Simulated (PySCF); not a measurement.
# C₃H₃N₃: fields and orbitals

For C₃H₃N₃, the scripts below localise its valence orbitals and compute its lowest excited states.

Method: levels as typed in each script, gas phase, geometry from GFN2-xTB; program: PySCF 2.14.0.

1 further run of the same task is left out (it didn't finish).

**1. Where the work starts**

SMILES `c1ncncn1`, 9 atoms, charge 0, spin multiplicity 1.

Bond lengths: C1–N2 1.322 Å, C1–N6 1.322 Å, C1–H7 1.083 Å, N2–C3 1.322 Å, C3–N4 1.322 Å, C3–H8 1.083 Å, N4–C5 1.322 Å, C5–N6 1.322 Å, C5–H9 1.083 Å. Angles: N2–C1–N6 125.2°, N2–C1–H7 117.4°, N6–C1–H7 117.4°, C1–N2–C3 114.8°, N2–C3–N4 125.2°, N2–C3–H8 117.4°, N4–C3–H8 117.4°, C3–N4–C5 114.8°, N4–C5–N6 125.2°, N4–C5–H9 117.4°, N6–C5–H9 117.4°, C1–N6–C5 114.8°.

Coordinates:

```mol
C3H3N3
  3D, bonds by distance, orders not assigned

  9  9  0  0  0  0  0  0  0  0999 V2000
    1.2416   -0.3351    0.0000 C   0  0
    0.3485   -1.3102    0.0000 N   0  0
   -0.9110   -0.9077    0.0000 C   0  0
   -1.3089    0.3533    0.0000 N   0  0
   -0.3306    1.2429    0.0000 C   0  0
    0.9604    0.9569    0.0000 N   0  0
    2.2873   -0.6172    0.0000 H   0  0
   -1.6783   -1.6721    0.0000 H   0  0
   -0.6091    2.2894    0.0000 H   0  0
  1  2  8  0
  2  3  8  0
  3  4  8  0
  4  5  8  0
  5  6  8  0
  1  7  8  0
  3  8  8  0
  5  9  8  0
  1  6  8  0
M  END
```

**2. Localised orbitals (r2SCAN/aug-cc-pvdz)**

The input, input.py:

```python
import numpy as np
from pyscf import gto, scf, dft, lo
from pyscf.data.elements import chemcore

def solve(mol, dm0=None, hcore=None):
    mf = (dft.UKS if mol.spin else dft.RKS)(mol, xc='r2scan')
    mf.grids.level = 3
    mf = mf.density_fit(auxbasis='def2-universal-jkfit')
    mf.conv_tol, mf.max_cycle = 1e-8, 80
    if hcore is not None:
        mf.get_hcore = lambda *args: hcore
    mf.kernel(dm0)
    if not mf.converged:
        mf = mf.newton().run(mf.mo_coeff, mf.mo_occ, max_cycle=30)
    assert mf.converged, 'SCF not converged'
    return mf

mol = gto.M(atom='''
C      1.24165    -0.33511     0.00000
N      0.34854    -1.31019     0.00000
C     -0.91103    -0.90775     0.00000
N     -1.30892     0.35325     0.00000
C     -0.33061     1.24285     0.00000
N      0.96039     0.95693     0.00000
H      2.28727    -0.61719     0.00000
H     -1.67828    -1.67208     0.00000
H     -0.60913     2.28942     0.00000
''', basis='aug-cc-pvdz', charge=0, spin=0, verbose=4)
mf = solve(mol)
occ_all = mf.mo_coeff[:, mf.mo_occ > 0]
occ = occ_all[:, chemcore(mol):]
loc = lo.ibo.ibo(mol, occ, iaos=lo.iao.iao(mol, occ_all))
fock, s = mf.get_fock(), mf.get_ovlp()
ortho = lo.orth_ao(mol, 'meta_lowdin')
ortho = lo.vec_lowdin(lo.iao.iao(mol, occ_all), s)
labels = lo.iao.reference_mol(mol).ao_labels(fmt=None)
vir = lo.vvo.livvo(mol, occ_all, mf.mo_coeff[:, mf.mo_occ == 0])
both = np.hstack([loc, vir])
p = (ortho.T @ s @ both) ** 2
pop = np.array([p[[l[0] == a for l in labels]].sum(0) for a in range(mol.natm)])
spd = np.array([[p[[l[0] == a and l[2][-1] == k for l in labels]].sum(0) for k in 'spd'] for a in range(mol.natm)])
eps = np.einsum('pi,pq,qi->i', both, fock, both)
for i in np.argsort(eps):
    top = np.argsort(-pop[:, i])[:3]
    print('%3d %s %9.4f Eh ' % (i + 1, 'occ' if i < loc.shape[1] else 'vir', eps[i]), '  '.join('%s%d %.3f' % (mol.atom_symbol(a), a + 1, pop[a, i]) for a in top))
np.savez('result.npz', c=both, nocc=loc.shape[1], pop=pop, spd=spd, eps=eps, e=mf.e_tot)
```

On the command line:

```bash
$ OMP_NUM_THREADS=1 python input.py
```

The log of the run:

```text
[ENV] PYSCF_TMPDIR <dir>
[ENV] PYSCF_MAX_MEMORY 1375
[INPUT] verbose = 4
[INPUT] num. atoms = 9
[INPUT] num. electrons = 42
[INPUT] charge = 0
[INPUT] spin (= nelec alpha-beta = 2S) = 0
[INPUT] symmetry False subgroup None
[INPUT] Mole.unit = angstrom
[INPUT] Symbol           X                Y                Z      unit          X                Y                Z       unit  Magmom
[INPUT]  1 C      1.241650000000  -0.335110000000   0.000000000000 AA    2.346378442566  -0.633266121603   0.000000000000 Bohr   0.0
[INPUT]  2 N      0.348540000000  -1.310190000000   0.000000000000 AA    0.658645143456  -2.475900271144   0.000000000000 Bohr   0.0
[INPUT]  3 C     -0.911030000000  -0.907750000000   0.000000000000 AA   -1.721597191263  -1.715398889574   0.000000000000 Bohr   0.0
[INPUT]  4 N     -1.308920000000   0.353250000000   0.000000000000 AA   -2.473500318966   0.667545753503   0.000000000000 Bohr   0.0
[INPUT]  5 C     -0.330610000000   1.242850000000   0.000000000000 AA   -0.624762354042   2.348646113916   0.000000000000 Bohr   0.0
[INPUT]  6 N      0.960390000000   0.956930000000   0.000000000000 AA    1.814874072771   1.808335620380   0.000000000000 Bohr   0.0
[INPUT]  7 H      2.287270000000  -0.617190000000   0.000000000000 AA    4.322313872934  -1.166320066820   0.000000000000 Bohr   0.0
[INPUT]  8 H     -1.678280000000  -1.672080000000   0.000000000000 AA   -3.171489560335  -3.159773258363   0.000000000000 Bohr   0.0
[INPUT]  9 H     -0.609130000000   2.289420000000   0.000000000000 AA   -1.151088874256   4.326376784102   0.000000000000 Bohr   0.0

nuclear repulsion = 213.764479719151
number of shells = 63
number of NR pGTOs = 243
number of NR cGTOs = 165
basis = aug-cc-pvdz
ecp = {}

******** <class 'pyscf.df.df_jk.DFRKS'> ********
method = DFRKS
initial guess = minao
damping factor = 0
level_shift factor = 0
DIIS = <class 'pyscf.scf.diis.CDIIS'>
diis_start_cycle = 1
diis_space = 8
diis_damp = 0
SCF conv_tol = 1e-08
SCF conv_tol_grad = None
SCF max_cycles = 80
direct_scf = False
XC library pyscf.dft.libxc version 7.0.0
    S. Lehtola, C. Steigemann, M. J.T. Oliveira, and M. A.L. Marques.,  SoftwareX 7, 1–5 (2018)
XC functionals = r2scan
    J. W. Furness, A. D. Kaplan, J. Ning, J. P. Perdew, and J. Sun.,  J. Phys. Chem. Lett. 11, 8208-8215 (2020)
    J. W. Furness, A. D. Kaplan, J. Ning, J. P. Perdew, and J. Sun.,  J. Phys. Chem. Lett. 11, 9248-9248 (2020)
    J. W. Furness, A. D. Kaplan, J. Ning, J. P. Perdew, and J. Sun.,  J. Phys. Chem. Lett. 11, 8208-8215 (2020)
    J. W. Furness, A. D. Kaplan, J. Ning, J. P. Perdew, and J. Sun.,  J. Phys. Chem. Lett. 11, 9248-9248 (2020)
radial grids:
    Treutler-Ahlrichs [JCP 102, 346 (1995); DOI:10.1063/1.469408] (M4) radial grids

becke partition: Becke, JCP 88, 2547 (1988); DOI:10.1063/1.454033
pruning grids: <function nwchem_prune at 0xe0904ce4f600>
grids dens level: 3
symmetrized grids: False
atomic radii adjust function: <function treutler_atomic_radii_adjust at 0xe0904ce88540>
small_rho_cutoff = 0
Set gradient conv threshold to 0.0001
Initial guess from minao.
tot grids = 113488
init E= -281.287655707629
  HOMO = -0.306122762997956  LUMO = -0.114099983412917  gap/eV = 5.22521
cycle= 1 E= -280.207789152301  delta_E= 1.08  |g|= 0.426  |ddm|=  4.8
  HOMO = -0.192725396903012  LUMO = -0.068107291907302  gap/eV = 3.39103
cycle= 2 E= -280.131215863068  delta_E= 0.0766  |g|= 0.721  |ddm|= 1.18
  HOMO = -0.245536612647922  LUMO = -0.0857530812366779  gap/eV = 4.34793
cycle= 3 E= -280.247972927169  delta_E= -0.117  |g|= 0.0598  |ddm|= 0.633
  HOMO = -0.250672941585702  LUMO = -0.0912912963475119  gap/eV = 4.33700
cycle= 4 E= -280.248823711249  delta_E= -0.000851  |g|= 0.00622  |ddm|= 0.0934
  HOMO = -0.249680055868796  LUMO = -0.0901174703958195  gap/eV = 4.34192
cycle= 5 E= -280.248832894467  delta_E= -9.18e-06  |g|= 0.00277  |ddm|= 0.0191
  HOMO = -0.250040716962165  LUMO = -0.090518631145183  gap/eV = 4.34082
cycle= 6 E= -280.248834831673  delta_E= -1.94e-06  |g|= 0.000264  |ddm|= 0.0031
  HOMO = -0.250023067572083  LUMO = -0.0904997047110915  gap/eV = 4.34085
cycle= 7 E= -280.248834847941  delta_E= -1.63e-08  |g|= 7.09e-05  |ddm|= 0.000827
  HOMO = -0.250023072196424  LUMO = -0.0905011276744577  gap/eV = 4.34081
cycle= 8 E= -280.248834847566  delta_E= 3.75e-10  |g|= 8.09e-05  |ddm|= 0.000173
  HOMO = -0.250021468679809  LUMO = -0.0905024350094191  gap/eV = 4.34073
Extra cycle  E= -280.248834838288  delta_E= 9.28e-09  |g|= 0.000206  |ddm|= 0.000249
converged SCF energy = -280.248834838288
 Iterative localization: IB/P4/2x2, 9 iter; Final gradient 7.19e-10
 Iterative localization: IB/P4/2x2, 10 iter; Final gradient 8.94e-09
 15 occ   -0.7243 Eh  N2 0.561  C1 0.434  H8 0.003
 11 occ   -0.7243 Eh  N6 0.561  C1 0.434  H9 0.003
  6 occ   -0.7243 Eh  N6 0.560  C5 0.434  H7 0.003
  5 occ   -0.7243 Eh  N2 0.560  C3 0.434  H7 0.003
 14 occ   -0.7242 Eh  N4 0.561  C3 0.434  H9 0.003
  4 occ   -0.7242 Eh  N4 0.561  C5 0.434  H8 0.003
  7 occ   -0.5153 Eh  C1 0.593  H7 0.400  N2 0.002
  9 occ   -0.5152 Eh  C3 0.593  H8 0.400  N4 0.002
 10 occ   -0.5152 Eh  C5 0.593  H9 0.400  N4 0.002
 13 occ   -0.3660 Eh  N2 0.562  C3 0.201  C1 0.201
  8 occ   -0.3660 Eh  N6 0.562  C5 0.201  C1 0.201
 12 occ   -0.3660 Eh  N4 0.563  C3 0.201  C5 0.201
  3 occ   -0.3350 Eh  N2 0.958  C3 0.011  C1 0.011
  1 occ   -0.3350 Eh  N6 0.958  C5 0.011  C1 0.011
  2 occ   -0.3349 Eh  N4 0.958  C3 0.011  C5 0.011
 23 vir   -0.0117 Eh  C1 0.563  N2 0.201  N6 0.201
 22 vir   -0.0116 Eh  C3 0.562  N2 0.201  N4 0.201
 18 vir   -0.0116 Eh  C5 0.562  N6 0.201  N4 0.201
 27 vir    0.3067 Eh  H7 0.584  C1 0.398  N2 0.007
 26 vir    0.3068 Eh  H8 0.584  C3 0.398  N2 0.007
 20 vir    0.3068 Eh  H9 0.584  C5 0.398  N6 0.007
 16 vir    0.4534 Eh  C1 0.551  N6 0.428  N2 0.017
 17 vir    0.4535 Eh  C1 0.551  N2 0.428  N6 0.017
 24 vir    0.4535 Eh  C3 0.551  N2 0.428  N4 0.017
 25 vir    0.4535 Eh  C5 0.551  N6 0.428  N4 0.017
 19 vir    0.4535 Eh  C5 0.551  N4 0.428  N6 0.017
 21 vir    0.4536 Eh  C3 0.551  N4 0.428  N2 0.017
```

Run time: 41 s. Hardware: 1 thread of Arm Neoverse V2, shared host; peak memory 0.66 GiB.

**3. Analysis of result.npz**

Intrinsic bond orbitals (IBO), occupied:

- σ bond N2–C1 (N2 56 %, C1 43 %; −19.7 eV)
- σ bond N6–C1 (N6 56 %, C1 43 %; −19.7 eV)
- σ bond N6–C5 (N6 56 %, C5 43 %; −19.7 eV)
- σ bond N2–C3 (N2 56 %, C3 43 %; −19.7 eV)
- σ bond N4–C3 (N4 56 %, C3 43 %; −19.7 eV)
- σ bond N4–C5 (N4 56 %, C5 43 %; −19.7 eV)
- σ bond C1–H7 (C1 59 %, H7 40 %; −14.0 eV)
- σ bond C3–H8 (C3 59 %, H8 40 %; −14.0 eV)
- σ bond C5–H9 (C5 59 %, H9 40 %; −14.0 eV)
- delocalised π orbital over N2, C3 and C1 (N2 56 %, C3 20 %, C1 20 %; −10.0 eV)
- delocalised π orbital over N6, C5 and C1 (N6 56 %, C5 20 %, C1 20 %; −10.0 eV)
- delocalised π orbital over N4, C3 and C5 (N4 56 %, C3 20 %, C5 20 %; −10.0 eV)
- lone pair on N2 (sp2.1-type) (N2 96 %; −9.1 eV)
- lone pair on N6 (sp2.1-type) (N6 96 %; −9.1 eV)
- lone pair on N4 (sp2.1-type) (N4 96 %; −9.1 eV)

(Part 1 of 2 ends here.)
